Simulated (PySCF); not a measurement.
# P2: basis, grid and Hamiltonian, part 3 of 3

PySCF 2.14.0; each run moves one setting of the base script, with the edits that it forces. The steps go on from the part before.

### 5 Cartesian functions on

Variant 3 changes Cartesian functions: off → on.

input.py reads:

```python
from pyscf import gto, dft
from pyscf.geomopt.geometric_solver import optimize

mol = gto.M(
    atom='P 0 0 0; P 0 0 1.917',
    basis='pcseg-1',
    charge=0,
    spin=0,
    cart=True,
    verbose=4,
)
mf = dft.RKS(mol, xc='mn15l')
mf.kernel()
g = mf.nuc_grad_method()
g.grid_response = True
mol_eq = optimize(g.as_scanner(), maxsteps=30)
print('optimised geometry (angstrom)')
print(mol_eq.tostring('raw'))
print('orbital energies (hartree):', mf.mo_energy[..., max(0, mol.nelec[1]-3):mol.nelec[0]+3].round(4))
```

On the command line:

```sh
> OMP_NUM_THREADS=1 python input.py
```

The program printed:

```text
[... 9 set-up lines left out, the same as in an earlier log ...]
[INPUT] Cartesian GTO integrals (6d 10f)
[... 6 set-up lines left out, the same as in an earlier log ...]
number of NR pGTOs = 90
number of NR cGTOs = 38
[... 34 set-up lines left out, the same as in an earlier log ...]
init E= -682.624501347909
  HOMO = -0.280730986455466  LUMO = -0.122055233721458  gap/eV = 4.31779
cycle= 1 E= -682.563826744485  delta_E= 0.0607  |g|= 0.138  |ddm|= 2.32
  HOMO = -0.26664534702013  LUMO = -0.120976058844241  gap/eV = 3.96386
cycle= 2 E= -682.566393937031  delta_E= -0.00257  |g|= 0.0755  |ddm|= 0.258
  HOMO = -0.280098890053508  LUMO = -0.126383738581697  gap/eV = 4.18280
cycle= 3 E= -682.568436318957  delta_E= -0.00204  |g|= 0.0173  |ddm|= 0.117
  HOMO = -0.275832900218029  LUMO = -0.1232727727708  gap/eV = 4.15137
cycle= 4 E= -682.568547275054  delta_E= -0.000111  |g|= 0.00104  |ddm|= 0.029
  HOMO = -0.276181336335554  LUMO = -0.123605424354657  gap/eV = 4.15180
cycle= 5 E= -682.56854769884  delta_E= -4.24e-07  |g|= 9.28e-05  |ddm|= 0.00282
  HOMO = -0.276146222560053  LUMO = -0.123565471335934  gap/eV = 4.15193
cycle= 6 E= -682.568547702965  delta_E= -4.12e-09  |g|= 3.35e-06  |ddm|= 0.000312
  HOMO = -0.276147336486928  LUMO = -0.123566501687196  gap/eV = 4.15194
cycle= 7 E= -682.568547702971  delta_E= -5.46e-12  |g|= 1.44e-07  |ddm|= 1.01e-05
  HOMO = -0.276147259855877  LUMO = -0.123566446038147  gap/eV = 4.15194
Extra cycle  E= -682.56854770297  delta_E= 4.55e-13  |g|= 1.1e-07  |ddm|= 3.81e-07
converged SCF energy = -682.56854770297
Create scanner for <class 'pyscf.grad.rks.Gradients'>
Create scanner for <class 'pyscf.dft.rks.RKS'>
input.py

Current date and time:

#|     Arguments passed to driver run_optimizer():      |#
logIni                    <dir>
maxiter                   30
----------------------------------------------------------
Custom engine selected.
Bonds will be generated from interatomic distances less than 1.20 times sum of covalent radii
6 internal coordinates being used (instead of 6 Cartesians)
Internal coordinate system (atoms numbered from 1):
Distance 1-2
Translation-X 1-2
Translation-Y 1-2
Translation-Z 1-2
Rotation-A 1-2
Rotation-B 1-2
Rotation-C 1-2
> ===== Optimization Info: ====
> Job type: Energy minimization
> Maximum number of optimization cycles: 30
> Initial / maximum trust radius (Angstrom): 0.100 / 0.300
> Convergence Criteria:
> Will converge when all 5 criteria are reached:
>  |Delta-E| < 1.00e-06
>  RMS-Grad  < 3.00e-04
>  Max-Grad  < 4.50e-04
>  RMS-Disp  < 1.20e-03
>  Max-Disp  < 1.80e-03
> === End Optimization Info ===

Geometry optimization cycle 1
Cartesian coordinates (Angstrom)
 Atom        New coordinates             dX        dY        dZ
   P   0.000000   0.000000   0.000000    0.000000  0.000000  0.000000
   P   0.000000   0.000000   1.917000    0.000000  0.000000  0.000000

WARN: Mole.unit (angstrom) is changed to Bohr

New geometry
   1 P      0.000000000000   0.000000000000   0.000000000000 AA    0.000000000000   0.000000000000   0.000000000000 Bohr
   2 P      0.000000000000   0.000000000000   1.917000000000 AA    0.000000000000   0.000000000000   3.622604980791 Bohr

******** <class 'pyscf.scf.hf.RKS_Scanner'> ********
method = RKS_Scanner
initial guess = minao
damping factor = 0
level_shift factor = 0
DIIS = <class 'pyscf.scf.diis.CDIIS'>
diis_start_cycle = 1
diis_space = 8
diis_damp = 0
SCF conv_tol = 1e-09
SCF conv_tol_grad = None
SCF max_cycles = 50
direct_scf = True
direct_scf_tol = 1e-13
XC library pyscf.dft.libxc version 7.0.0
    S. Lehtola, C. Steigemann, M. J.T. Oliveira, and M. A.L. Marques.,  SoftwareX 7, 1–5 (2018)
XC functionals = mn15l
    H. S. Yu, X. He, and D. G. Truhlar.,  J. Chem. Theory Comput. 12, 1280-1293 (2016)
    H. S. Yu, X. He, and D. G. Truhlar.,  J. Chem. Theory Comput. 12, 1280-1293 (2016)
radial grids:
    Treutler-Ahlrichs [JCP 102, 346 (1995); DOI:10.1063/1.469408] (M4) radial grids

becke partition: Becke, JCP 88, 2547 (1988); DOI:10.1063/1.454033
pruning grids: <function nwchem_prune>
grids dens level: 3
symmetrized grids: False
atomic radii adjust function: <function treutler_atomic_radii_adjust>
small_rho_cutoff = 0
Set gradient conv threshold to 3.16228e-05
tot grids = 38360
init E= -682.56854770297
  HOMO = -0.276147302621998  LUMO = -0.123566472619439  gap/eV = 4.15194
cycle= 1 E= -682.568547702971  delta_E= -4.55e-13  |g|= 9.43e-08  |ddm|= 2.97e-07
  HOMO = -0.276147266596663  LUMO = -0.1235664504823  gap/eV = 4.15194
Extra cycle  E= -682.568547702971  delta_E= -2.27e-13  |g|= 8.14e-08  |ddm|= 2.49e-07
converged SCF energy = -682.568547702971

******** <class 'pyscf.grad.rhf.Gradients_Scanner'> for <class 'pyscf.scf.hf.RKS_Scanner'> ********
unit = Eh/Bohr
grid_response = True
--------------- RKS_Scanner gradients ---------------
         x                y                z
0 P     0.0000000000     0.0000000000    -0.0153335501
1 P    -0.0000000000    -0.0000000000     0.0153335501
----------------------------------------------
cycle 1: E = -682.568547703  dE = -682.569  norm(grad) = 0.0216849
Step    0 : Gradient = 1.533e-02/1.533e-02 (rms/max) Energy = -682.5685477030
Hessian Eigenvalues: 5.00000e-02 5.00000e-02 5.00000e-02 ... 5.00000e-02 5.00000e-02 4.61518e-01

Geometry optimization cycle 2
Cartesian coordinates (Angstrom)
 Atom        New coordinates             dX        dY        dZ
   P  -0.000000  -0.000000   0.008791   -0.000000 -0.000000  0.008791
   P   0.000000   0.000000   1.908209    0.000000  0.000000 -0.008791
New geometry
   1 P     -0.000000000000  -0.000000000000   0.008790729667 AA   -0.000000000000  -0.000000000000   0.016612071506 Bohr
   2 P      0.000000000000   0.000000000000   1.908209270333 AA    0.000000000000   0.000000000000   3.605992909286 Bohr

******** <class 'pyscf.scf.hf.RKS_Scanner'> ********
method = RKS_Scanner
initial guess = minao
damping factor = 0
level_shift factor = 0
DIIS = <class 'pyscf.scf.diis.CDIIS'>
diis_start_cycle = 1
diis_space = 8
diis_damp = 0
SCF conv_tol = 1e-09
SCF conv_tol_grad = None
SCF max_cycles = 50
direct_scf = True
direct_scf_tol = 1e-13
XC library pyscf.dft.libxc version 7.0.0
    S. Lehtola, C. Steigemann, M. J.T. Oliveira, and M. A.L. Marques.,  SoftwareX 7, 1–5 (2018)
XC functionals = mn15l
    H. S. Yu, X. He, and D. G. Truhlar.,  J. Chem. Theory Comput. 12, 1280-1293 (2016)
    H. S. Yu, X. He, and D. G. Truhlar.,  J. Chem. Theory Comput. 12, 1280-1293 (2016)
radial grids:
    Treutler-Ahlrichs [JCP 102, 346 (1995); DOI:10.1063/1.469408] (M4) radial grids

becke partition: Becke, JCP 88, 2547 (1988); DOI:10.1063/1.454033
pruning grids: <function nwchem_prune>
grids dens level: 3
symmetrized grids: False
atomic radii adjust function: <function treutler_atomic_radii_adjust>
small_rho_cutoff = 0
Set gradient conv threshold to 3.16228e-05
tot grids = 38360
init E= -682.577409138507
  HOMO = -0.272674820561548  LUMO = -0.11706324790122  gap/eV = 4.23441
cycle= 1 E= -682.56882582629  delta_E= 0.00858  |g|= 0.0073  |ddm|= 0.0265
  HOMO = -0.279146615165764  LUMO = -0.122356989515  gap/eV = 4.26646
cycle= 2 E= -682.568832281108  delta_E= -6.45e-06  |g|= 0.00651  |ddm|= 0.0217
  HOMO = -0.277744719101147  LUMO = -0.121471106438208  gap/eV = 4.25242
cycle= 3 E= -682.568849144495  delta_E= -1.69e-05  |g|= 0.000105  |ddm|= 0.00922
  HOMO = -0.27768593622615  LUMO = -0.121416893945715  gap/eV = 4.25230
cycle= 4 E= -682.568849148328  delta_E= -3.83e-09  |g|= 6.28e-06  |ddm|= 0.000203
  HOMO = -0.277687134014785  LUMO = -0.121418589157919  gap/eV = 4.25228
cycle= 5 E= -682.568849148344  delta_E= -1.52e-11  |g|= 2.15e-06  |ddm|= 1.96e-05
  HOMO = -0.277686134284398  LUMO = -0.12141751352028  gap/eV = 4.25229
Extra cycle  E= -682.568849148343  delta_E= 2.27e-13  |g|= 2.34e-06  |ddm|= 8.95e-06
converged SCF energy = -682.568849148343

******** <class 'pyscf.grad.rhf.Gradients_Scanner'> for <class 'pyscf.scf.hf.RKS_Scanner'> ********
unit = Eh/Bohr
grid_response = True
--------------- RKS_Scanner gradients ---------------
         x                y                z
0 P    -0.0000000000     0.0000000000    -0.0026367224
1 P     0.0000000000    -0.0000000000     0.0026367224
----------------------------------------------
cycle 2: E = -682.568849148  dE = -0.000301445  norm(grad) = 0.00372889
Step    1 : Displace = 8.791e-03/8.791e-03 (rms/max) Trust = 1.000e-01 (=) Grad = 2.637e-03/2.637e-03 (rms/max) E (change) = -682.5688491483 (-3.014e-04) Quality = 1.183
Hessian Eigenvalues: 5.00000e-02 5.00000e-02 5.00000e-02 ... 5.00000e-02 5.00000e-02 3.82157e-01

Geometry optimization cycle 3
Cartesian coordinates (Angstrom)
 Atom        New coordinates             dX        dY        dZ
   P   0.000000  -0.000000   0.010616    0.000000 -0.000000  0.001826
   P  -0.000000   0.000000   1.906384   -0.000000  0.000000 -0.001826
New geometry
   1 P      0.000000000000  -0.000000000000   0.010616281265 AA    0.000000000000  -0.000000000000   0.020061864052 Bohr
   2 P     -0.000000000000   0.000000000000   1.906383718735 AA   -0.000000000000   0.000000000000   3.602543116740 Bohr

******** <class 'pyscf.scf.hf.RKS_Scanner'> ********
method = RKS_Scanner
initial guess = minao
damping factor = 0
level_shift factor = 0
DIIS = <class 'pyscf.scf.diis.CDIIS'>
diis_start_cycle = 1
diis_space = 8
diis_damp = 0
SCF conv_tol = 1e-09
SCF conv_tol_grad = None
SCF max_cycles = 50
direct_scf = True
direct_scf_tol = 1e-13
XC library pyscf.dft.libxc version 7.0.0
    S. Lehtola, C. Steigemann, M. J.T. Oliveira, and M. A.L. Marques.,  SoftwareX 7, 1–5 (2018)
XC functionals = mn15l
    H. S. Yu, X. He, and D. G. Truhlar.,  J. Chem. Theory Comput. 12, 1280-1293 (2016)
    H. S. Yu, X. He, and D. G. Truhlar.,  J. Chem. Theory Comput. 12, 1280-1293 (2016)
radial grids:
    Treutler-Ahlrichs [JCP 102, 346 (1995); DOI:10.1063/1.469408] (M4) radial grids

becke partition: Becke, JCP 88, 2547 (1988); DOI:10.1063/1.454033
pruning grids: <function nwchem_prune>
grids dens level: 3
symmetrized grids: False
atomic radii adjust function: <function treutler_atomic_radii_adjust>
small_rho_cutoff = 0
Set gradient conv threshold to 3.16228e-05
tot grids = 38360
init E= -682.570623931278
  HOMO = -0.276974053285781  LUMO = -0.120067118832807  gap/eV = 4.26966
cycle= 1 E= -682.568856813504  delta_E= 0.00177  |g|= 0.0015  |ddm|= 0.00552
  HOMO = -0.278310892968416  LUMO = -0.121160084071294  gap/eV = 4.27629
cycle= 2 E= -682.568857086129  delta_E= -2.73e-07  |g|= 0.00134  |ddm|= 0.00447
  HOMO = -0.278022399033154  LUMO = -0.120978370488941  gap/eV = 4.27339
cycle= 3 E= -682.568857799538  delta_E= -7.13e-07  |g|= 5.04e-05  |ddm|= 0.0019
  HOMO = -0.27801115524424  LUMO = -0.120968091080553  gap/eV = 4.27336
cycle= 4 E= -682.568857791489  delta_E= 8.05e-09  |g|= 0.000146  |ddm|= 0.000256
  HOMO = -0.278010566905698  LUMO = -0.120967543903228  gap/eV = 4.27336
cycle= 5 E= -682.568857800571  delta_E= -9.08e-09  |g|= 1.46e-06  |ddm|= 0.000195
  HOMO = -0.278010629511478  LUMO = -0.120967673597965  gap/eV = 4.27336
cycle= 6 E= -682.568857800573  delta_E= -2.27e-12  |g|= 2.63e-07  |ddm|= 2.77e-06
  HOMO = -0.278010505843513  LUMO = -0.120967538934952  gap/eV = 4.27336
Extra cycle  E= -682.568857800571  delta_E= 1.82e-12  |g|= 1.16e-07  |ddm|= 1.05e-06
converged SCF energy = -682.568857800571

******** <class 'pyscf.grad.rhf.Gradients_Scanner'> for <class 'pyscf.scf.hf.RKS_Scanner'> ********
unit = Eh/Bohr
grid_response = True
--------------- RKS_Scanner gradients ---------------
         x                y                z
0 P    -0.0000000000    -0.0000000000     0.0001367346
1 P     0.0000000000     0.0000000000    -0.0001367346
----------------------------------------------
cycle 3: E = -682.568857801  dE = -8.65223e-06  norm(grad) = 0.000193372
Step    2 : Displace = 1.826e-03/1.826e-03 (rms/max) Trust = 1.414e-01 (+) Grad = 1.367e-04/1.367e-04 (rms/max) E (change) = -682.5688578006 (-8.652e-06) Quality = 0.951
Hessian Eigenvalues: 5.00000e-02 5.00000e-02 5.00000e-02 ... 5.00000e-02 5.00000e-02 4.01974e-01

Geometry optimization cycle 4
Cartesian coordinates (Angstrom)
 Atom        New coordinates             dX        dY        dZ
   P   0.000000  -0.000000   0.010526    0.000000  0.000000 -0.000090
   P  -0.000000   0.000000   1.906474   -0.000000 -0.000000  0.000090
New geometry
   1 P      0.000000000000  -0.000000000000   0.010526279483 AA    0.000000000000  -0.000000000000   0.019891785334 Bohr
   2 P     -0.000000000000   0.000000000000   1.906473720517 AA   -0.000000000000   0.000000000000   3.602713195458 Bohr

******** <class 'pyscf.scf.hf.RKS_Scanner'> ********
method = RKS_Scanner
initial guess = minao
damping factor = 0
level_shift factor = 0
DIIS = <class 'pyscf.scf.diis.CDIIS'>
diis_start_cycle = 1
diis_space = 8
diis_damp = 0
SCF conv_tol = 1e-09
SCF conv_tol_grad = None
SCF max_cycles = 50
direct_scf = True
direct_scf_tol = 1e-13
XC library pyscf.dft.libxc version 7.0.0
    S. Lehtola, C. Steigemann, M. J.T. Oliveira, and M. A.L. Marques.,  SoftwareX 7, 1–5 (2018)
XC functionals = mn15l
    H. S. Yu, X. He, and D. G. Truhlar.,  J. Chem. Theory Comput. 12, 1280-1293 (2016)
    H. S. Yu, X. He, and D. G. Truhlar.,  J. Chem. Theory Comput. 12, 1280-1293 (2016)
radial grids:
    Treutler-Ahlrichs [JCP 102, 346 (1995); DOI:10.1063/1.469408] (M4) radial grids

becke partition: Becke, JCP 88, 2547 (1988); DOI:10.1063/1.454033
pruning grids: <function nwchem_prune>
grids dens level: 3
symmetrized grids: False
atomic radii adjust function: <function treutler_atomic_radii_adjust>
small_rho_cutoff = 0
Set gradient conv threshold to 3.16228e-05
tot grids = 38360
init E= -682.568770959249
  HOMO = -0.278045614975962  LUMO = -0.121034191624548  gap/eV = 4.27250
cycle= 1 E= -682.568857821237  delta_E= -8.69e-05  |g|= 7.4e-05  |ddm|= 0.000273
  HOMO = -0.277979728805538  LUMO = -0.120980319535044  gap/eV = 4.27217
cycle= 2 E= -682.5688578219  delta_E= -6.63e-10  |g|= 6.61e-05  |ddm|= 0.00022
  HOMO = -0.277993943077376  LUMO = -0.120989272798584  gap/eV = 4.27231
cycle= 3 E= -682.568857823633  delta_E= -1.73e-09  |g|= 1.12e-06  |ddm|= 9.34e-05
  HOMO = -0.277994523024519  LUMO = -0.120989804585901  gap/eV = 4.27232
cycle= 4 E= -682.568857823633  delta_E= -2.27e-13  |g|= 1.33e-06  |ddm|= 2.94e-06
  HOMO = -0.277994522684447  LUMO = -0.12098979849744  gap/eV = 4.27232
Extra cycle  E= -682.568857823623  delta_E= 1.02e-11  |g|= 4.96e-06  |ddm|= 8.3e-06
converged SCF energy = -682.568857823623

******** <class 'pyscf.grad.rhf.Gradients_Scanner'> for <class 'pyscf.scf.hf.RKS_Scanner'> ********
unit = Eh/Bohr
grid_response = True
--------------- RKS_Scanner gradients ---------------
         x                y                z
0 P     0.0000000000    -0.0000000000    -0.0000011340
1 P    -0.0000000000     0.0000000000     0.0000011340
----------------------------------------------
cycle 4: E = -682.568857824  dE = -2.30516e-08  norm(grad) = 1.60368e-06
Step    3 : Displace = 9.000e-05/9.000e-05 (rms/max) Trust = 2.000e-01 (+) Grad = 1.134e-06/1.134e-06 (rms/max) E (change) = -682.5688578236 (-2.305e-08) Quality = 0.991
Hessian Eigenvalues: 5.00000e-02 5.00000e-02 5.00000e-02 ... 5.00000e-02 5.00000e-02 4.01974e-01
Converged! =D

    #| If this code has benefited your research, please support us by citing: |#
    #| Wang, L.-P.; Song, C.C. (2016) "Geometry optimization made simple with |#
    #| translation and rotation coordinates", J. Chem, Phys. 144, 214108.     |#
    #|                                     |#
optimised geometry (angstrom)
P           0.00000000       -0.00000000        0.01052628
P          -0.00000000        0.00000000        1.90647372
orbital energies (hartree): [-0.2873 -0.2761 -0.2761 -0.1236 -0.1236  0.0451]
```

It took 9.8 s on 1 thread of Intel Xeon Platinum 8375C at 2.90GHz, shared host; peak memory 0.26 GiB.

Result: at the starting geometry E(SCF) = -682.568548 Eh (-0.4757 eV from the base), 7 cycles, optimised bond 1.896 Å in 4 steps; the optimisation lowers the energy by 0.008 eV.

Step by step:

| step | energy from step 1 (hartree) |
| --- | --- |
| 1 | 0.000000 |
| 2 | -0.000301 |
| 3 | -0.000310 |
| 4 | -0.000310 |

The bond:

| bond | before (Å) | after (Å) | change (Å) |
| --- | --- | --- | --- |
| P1–P2 | 1.917 | 1.896 | -0.021 |

### 6 Side by side

What follows sums up all 3 parts.

| run | E(SCF) (hartree) | from base (eV) | cycles | gap (eV) | functions | after the SCF |
| --- | --- | --- | --- | --- | --- | --- |
| base | -682.551068 | 0 | 7 | 4.16 | 36 | bond 1.893 Å, -0.011 eV |
| integration grid 1 | -682.550623 | +0.0121 | 7 | 4.16 | 36 | bond 1.893 Å, -0.011 eV |
| def2-svp | -682.324295 | +6.1708 | 7 | 4.21 | 36 | bond 1.890 Å, -0.015 eV |
| Cartesian functions on | -682.568548 | -0.4757 | 7 | 4.15 | 38 | bond 1.896 Å, -0.008 eV |

SCF columns refer to the geometry typed in the script.

Wall time on 1 thread of Intel Xeon Platinum 8375C at 2.90GHz, shared host, start-up included: base 9.7 s; integration grid 1 5.3 s; def2-svp 6.8 s; Cartesian functions on 9.8 s.

What this shows: Of the runs whose energies can be compared, “def2-svp” moves the SCF energy most (+6.171 eV). def2-svp (36 functions) gives an energy 6.17 eV higher than pcseg-1 (36).
